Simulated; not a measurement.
# CH2Mg (singlet): the correlation ladder, 6-31G

Aim: climb from Hartree-Fock through coupled cluster and multireference methods for CH2Mg (singlet) at one geometry and basis, and see what each rung misses.

Computed with an electronic-structure code, Gaussian basis. Level: 6-31G, core rule «outside noble gas», up to 6 orbitals frozen.

To be run: UHF; CCSD(T) on RHF; CCSD(T) on UHF; BCCD(T) on RHF; CISD; CCSDT(Q) on RHF; CCSDT(Q) on UHF; CISDTQ; CCSDTQ on RHF; CASSCF and MRCISD+Q, 8 electrons in 10 orbitals; CASSCF and NEVPT2, 8 electrons in 10 orbitals; Full CI.

28 further runs of the same task are left out: 10 for a known fault of the program, 9 that didn't finish, 9 set aside as unsound or not needed.

## Step 1: What is computed

The geometry is a PBE0/def2-TZVP stationary point (not a proven minimum) of the parent state, kept for this charge and spin.

4 atoms, charge 0, spin multiplicity 1.

Atoms are counted from 1 here; the program's logs count them from 0.

Bond lengths: C1–Mg2 2.007 Å, C1–H3 1.089 Å, Mg2–H4 1.696 Å. Angles: Mg2–C1–H3 180.0°, C1–Mg2–H4 180.0°.

In the tables R marks a restricted determinant and U an unrestricted one; 'valence' is the active space of 8 electrons in 10 orbitals; energies count from the table's Hartree-Fock row.

## Step 2: UHF

Input file in.yaml:

```yaml
crystal:
  periodic: [false, false, false]
  atoms:
    - {symbol: C, position_ang: [0.000000, 0.000000, 1.155397]}
    - {symbol: Mg, position_ang: [0.000000, 0.000000, -0.851568]}
    - {symbol: H, position_ang: [0.000000, 0.000000, 2.244181]}
    - {symbol: H, position_ang: [0.000000, 0.000000, -2.548010]}
basis:
  gaussian: {orbitals: 6-31G}
magnetization: {spin_polarized: true, initial_magnetization: 0}
hamiltonian: {xc: hf}
output: {orbitals: {seedname: orbitals}}
```

On the command line:

```bash
dft run in.yaml --threads 1 --pin off --events-out ev --progress --plain --max-ram 2393MiB
```

What it wrote:

```text
Functional definition: HF
  name "HF"
  cite "Fock, Z. Phys. 61, 126 (1930) doi:10.1007/BF01340294"
  parent pbe
  exchange = exact_x
  correlation = 0
323 factors; integrals over basis functions are off by at most 2.6e-4 eV
mean field evaluation 1: about -6487.2177 eV, gradient 7.7e0 eV
mean field evaluation 2: about -6487.2328 eV, gradient 7.8e0 eV
mean field evaluation 4: about -6487.8714 eV, gradient 8.0e-1 eV
mean field evaluation 8: about -6487.8783 eV, gradient 2.0e-4 eV
mean field evaluation 16: about -6489.1957 eV, gradient 3.0e-2 eV
mean field evaluation 32: about -6488.6274 eV, gradient 6.8e0 eV
mean field evaluation 64: about -6487.8783 eV, gradient 5.6e-3 eV
mean field -6489.19568715 eV, -238.4735429680 hartree, gradient 1.1e-5 eV, S^2 1.000000; 3 other end points of the search recorded, 0 dependent functions left out
reference -6489.19568715 eV, -238.4735429680 hartree; 10, 10 occupied and 16, 16 virtual orbitals, 323 factors
Total energy: -6489.19568715 eV, -238.4735429680 hartree
```

Run time: 1.9 s. Hardware: 1 thread of Intel Xeon at 2.50GHz, shared host.

From the report: ⟨S²⟩ of the determinant 1.000 (pure singlet: 0.00). The determinant is far from a pure spin state, so its energy mixes those of several spin states (harmless only where they are near-degenerate, as at dissociation).

The unrestricted solution breaks the spin symmetry, so the restricted determinant is unstable here.

## Step 3: CCSD(T) on RHF

Edit in.yaml of step 2 so:

```diff
@@ -9,4 +9,3 @@
   gaussian: {orbitals: 6-31G}
-magnetization: {spin_polarized: true, initial_magnetization: 0}
-hamiltonian: {xc: hf}
-output: {orbitals: {seedname: orbitals}}
+magnetization: {spin_polarized: false}
+correlation: {method: ccsd_t, electrons: outside_noble_gas}
```

Launched as before.

What it wrote (excerpt; [...] marks lines left out):

```text
Functional definition: HF
  name "HF"
  cite "Fock, Z. Phys. 61, 126 (1930) doi:10.1007/BF01340294"
  parent pbe
[...]
323 factors; integrals over basis functions are off by at most 2.6e-4 eV
[...]
mean field -6487.87832363 eV, -238.4251307514 hartree, gradient 9.8e-7 eV, S^2 0.000000; 3 other end points of the search recorded, 0 dependent functions left out; unrestricted orbitals would lower it
[...]
unrestricted determinant -6489.19568715 eV, -238.4735429680 hartree, S^2 1.0000
6 core orbitals not correlated: weight in the atoms' cores, before any rotation towards them, 1.000 or more for the frozen orbitals, at most 0.000 for the correlated occupied ones
reference -6487.87832363 eV, -238.4251307514 hartree; 4, 4 occupied and 16, 16 virtual orbitals, 323 factors
second order -2.18890603 eV of doubles, -0.00000000 eV of singles
cycle   1  -2.59564143 eV  change   -4.1e-1 eV  update   6.8e-2
[...]
cycle  15  -2.91196408 eV  change    4.0e-6 eV  update   3.3e-6
perturbative correction -0.11213721 eV, -0.0041209663 hartree
Total energy: -6490.90242491 eV, -238.5362644239 hartree
```

Run time: 2 s. Hardware: 1 thread of Intel Xeon at 2.50GHz, shared host.

From the report: correlation -3.0241 eV; T1 0.020; largest double amplitude 0.18.

## Step 4: CCSD(T) on UHF

Edit in.yaml of step 3 so:

```diff
@@ -9,3 +9,3 @@
   gaussian: {orbitals: 6-31G}
-magnetization: {spin_polarized: false}
+magnetization: {spin_polarized: true, initial_magnetization: 0}
 correlation: {method: ccsd_t, electrons: outside_noble_gas}
```

Launched as before.

What it wrote (excerpt; [...] marks lines left out):

```text
Functional definition: HF
  name "HF"
  cite "Fock, Z. Phys. 61, 126 (1930) doi:10.1007/BF01340294"
  parent pbe
[...]
323 factors; integrals over basis functions are off by at most 2.6e-4 eV
[...]
mean field -6489.19568715 eV, -238.4735429680 hartree, gradient 8.6e-7 eV, S^2 1.000000; 9 other end points of the search recorded, 0 dependent functions left out
determinant -6489.19568715 eV, -238.4735429680 hartree, with singles and doubles -6491.99455716 eV, -238.5763995437 hartree
determinant -6487.87832363 eV, -238.4251307514 hartree, with singles and doubles -6490.74238902 eV, -238.5303832133 hartree
6 core orbitals not correlated: weight in the atoms' cores, before any rotation towards them, 1.000 or more for the frozen orbitals, at most 0.000 for the correlated occupied ones
reference -6489.19568715 eV, -238.4735429680 hartree; 4, 4 occupied and 16, 16 virtual orbitals, 323 factors
second order -1.93146939 eV of doubles, -0.00000000 eV of singles
cycle   1  -2.80800646 eV  change   -9.1e-3 eV  update   1.4e-2
[...]
cycle  12  -2.95878515 eV  change    4.8e-6 eV  update   8.7e-6
perturbative correction -0.23938667 eV, -0.0087972979 hartree
WARN: the results are in doubt because among natural orbitals full CI differs from the method by +1.606 eV
Total energy: -6492.39385898 eV, -238.5910736148 hartree
In doubt: among natural orbitals full CI differs from the method by +1.606 eV
```

Run time: 8.6 s. Hardware: 1 thread of Intel Xeon at 2.50GHz, shared host.

From the report: ⟨S²⟩ of the determinant 1.000 (pure singlet: 0.00); correlation -3.1982 eV; T1 0.015; largest double amplitude 0.39. The determinant is far from a pure spin state, so its energy mixes those of several spin states (harmless only where they are near-degenerate, as at dissociation). The program marks this result as in doubt; its last lines say why.

## Step 5: BCCD(T) on RHF

Edit in.yaml of step 4 so:

```diff
@@ -9,3 +9,3 @@
   gaussian: {orbitals: 6-31G}
-magnetization: {spin_polarized: true, initial_magnetization: 0}
-correlation: {method: ccsd_t, electrons: outside_noble_gas}
+magnetization: {spin_polarized: false}
+correlation: {method: bccd_t, electrons: outside_noble_gas}
```

The command is unchanged.

What it wrote (excerpt; [...] marks lines left out):

```text
Functional definition: HF
  name "HF"
  cite "Fock, Z. Phys. 61, 126 (1930) doi:10.1007/BF01340294"
  parent pbe
[...]
323 factors; integrals over basis functions are off by at most 2.6e-4 eV
[...]
mean field -6487.87832363 eV, -238.4251307514 hartree, gradient 9.8e-7 eV, S^2 0.000000; 3 other end points of the search recorded, 0 dependent functions left out; unrestricted orbitals would lower it
[...]
unrestricted determinant -6489.19568715 eV, -238.4735429680 hartree, S^2 1.0000
6 core orbitals not correlated: weight in the atoms' cores, before any rotation towards them, 1.000 or more for the frozen orbitals, at most 0.000 for the correlated occupied ones
reference -6487.87832363 eV, -238.4251307514 hartree; 4, 4 occupied and 16, 16 virtual orbitals, 323 factors
second order -2.18890603 eV of doubles, -0.00000000 eV of singles
cycle   1  -2.60668077 eV  change   -4.2e-1 eV  update   6.8e-2
[...]
cycle  13  -2.90673948 eV  change   -8.1e-6 eV  update   6.9e-6
perturbative correction -0.11724388 eV, -0.0043086332 hartree
Total energy: -6490.90230698 eV, -238.5362600901 hartree
```

It took 3.7 s on 1 thread of Intel Xeon at 2.50GHz, shared host.

From the report: correlation -3.0240 eV; largest double amplitude 0.19.

## Step 6: CISD

Edit in.yaml of step 5 so:

```diff
@@ -9,3 +9,2 @@
   gaussian: {orbitals: 6-31G}
-magnetization: {spin_polarized: false}
-correlation: {method: bccd_t, electrons: outside_noble_gas}
+correlation: {active_space: {ras: {orbitals: [4, 0, 16], electrons: 8, max_holes: 2, max_particles: 2}, fixed_orbitals: true}}
```

Same command.

What it wrote:

```text
Functional definition: HF
  name "HF"
  cite "Fock, Z. Phys. 61, 126 (1930) doi:10.1007/BF01340294"
  parent pbe
  exchange = exact_x
  correlation = 0
323 factors; integrals over basis functions are off by at most 2.6e-4 eV
mean field evaluation 1: about -6487.2177 eV, gradient 1.1e1 eV
mean field evaluation 2: about -6487.2328 eV, gradient 1.1e1 eV
mean field evaluation 4: about -6487.8714 eV, gradient 1.1e0 eV
mean field evaluation 8: about -6487.8783 eV, gradient 2.7e-4 eV
mean field evaluation 16: about -6487.8783 eV, gradient 3.6e-5 eV
mean field evaluation 32: about -6487.8757 eV, gradient 5.3e-1 eV
mean field -6487.87832363 eV, -238.4251307514 hartree, gradient 9.8e-7 eV, S^2 0.000000; 3 other end points of the search recorded, 0 dependent functions left out
reference -6487.87832363 eV, -238.4251307514 hartree; 10, 10 occupied and 16, 16 virtual orbitals, 323 factors
state -6490.59554918 eV, -238.5249869488 hartree
Total energy: -6490.59554918 eV, -238.5249869488 hartree
```

Wall time 2 s (1 thread of Intel Xeon at 2.50GHz, shared host).

From the report: 1,877 determinants.

## Step 7: CCSDT(Q) on RHF

Edit in.yaml of step 6 so:

```diff
@@ -9,2 +9,3 @@
   gaussian: {orbitals: 6-31G}
-correlation: {active_space: {ras: {orbitals: [4, 0, 16], electrons: 8, max_holes: 2, max_particles: 2}, fixed_orbitals: true}}
+magnetization: {spin_polarized: false}
+correlation: {method: ccsdt_q, electrons: outside_noble_gas}
```

Same command.

What it wrote (excerpt; [...] marks lines left out):

```text
Functional definition: HF
  name "HF"
  cite "Fock, Z. Phys. 61, 126 (1930) doi:10.1007/BF01340294"
  parent pbe
[...]
548 factors; integrals over basis functions are off by at most 2.1e-7 eV
[...]
mean field -6487.87849803 eV, -238.4251371605 hartree, gradient 9.9e-7 eV, S^2 0.000000; 3 other end points of the search recorded, 0 dependent functions left out; unrestricted orbitals would lower it
[...]
unrestricted determinant -6489.19586599 eV, -238.4735495402 hartree, S^2 1.0000
6 core orbitals not correlated: weight in the atoms' cores, before any rotation towards them, 1.000 or more for the frozen orbitals, at most 0.000 for the correlated occupied ones
reference -6487.87849803 eV, -238.4251371605 hartree; 4, 4 occupied and 16, 16 virtual orbitals, 548 factors
second order -2.18892640 eV of doubles, -0.00000000 eV of singles
cycle   1  -2.59565053 eV  change   -4.1e-1 eV  update   7.2e-2
[...]
cycle  23  -3.15158350 eV  change    1.5e-7 eV  update   4.5e-7
perturbative correction -0.02735578 eV, -0.0010053062 hartree
WARN: these amplitudes may be one of several solutions (largest doubles amplitude 0.57, level shift 0.00 eV)
Total energy: -6491.05743730 eV, -238.5419610242 hartree
```

It took 5.5 s on 1 thread of Intel Xeon at 2.50GHz, shared host.

From the report: correlation -3.1789 eV; T1 0.018; largest double amplitude 0.57. The report flags that the cluster equations may have other roots.

## Step 8: CCSDT(Q) on UHF

Edit in.yaml of step 7 so:

```diff
@@ -9,3 +9,3 @@
   gaussian: {orbitals: 6-31G}
-magnetization: {spin_polarized: false}
+magnetization: {spin_polarized: true, initial_magnetization: 0}
 correlation: {method: ccsdt_q, electrons: outside_noble_gas}
```

The command is unchanged.

What it wrote (excerpt; [...] marks lines left out):

```text
Functional definition: HF
  name "HF"
  cite "Fock, Z. Phys. 61, 126 (1930) doi:10.1007/BF01340294"
  parent pbe
[...]
548 factors; integrals over basis functions are off by at most 2.1e-7 eV
[...]
mean field -6489.19586599 eV, -238.4735495402 hartree, gradient 1.0e-6 eV, S^2 1.000000; 8 other end points of the search recorded, 0 dependent functions left out
determinant -6489.19586599 eV, -238.4735495402 hartree, with singles and doubles -6491.99473083 eV, -238.5764059261 hartree
determinant -6487.87849803 eV, -238.4251371605 hartree, with singles and doubles -6490.74256531 eV, -238.5303896917 hartree
6 core orbitals not correlated: weight in the atoms' cores, before any rotation towards them, 1.000 or more for the frozen orbitals, at most 0.000 for the correlated occupied ones
reference -6489.19586599 eV, -238.4735495402 hartree; 4, 4 occupied and 16, 16 virtual orbitals, 548 factors
second order -1.93148515 eV of doubles, -0.00000000 eV of singles
cycle   1  -2.31728742 eV  change   -3.9e-1 eV  update   6.6e-2
[...]
cycle  24  -3.29994381 eV  change    1.4e-7 eV  update   2.4e-7
perturbative correction -0.00733809 eV, -0.0002696700 hartree
WARN: the results are in doubt because among natural orbitals full CI differs from the method by +1.589 eV
Total energy: -6492.50314789 eV, -238.5950899084 hartree
In doubt: among natural orbitals full CI differs from the method by +1.589 eV
```

Run time: 17 s. Hardware: 1 thread of Intel Xeon at 2.50GHz, shared host.

From the report: ⟨S²⟩ of the determinant 1.000 (pure singlet: 0.00); correlation -3.3073 eV; T1 0.016; largest double amplitude 0.60. The determinant is far from a pure spin state, so its energy mixes those of several spin states (harmless only where they are near-degenerate, as at dissociation). Mind the lines of doubt at the end of the log.

[end of part 1 of 2]
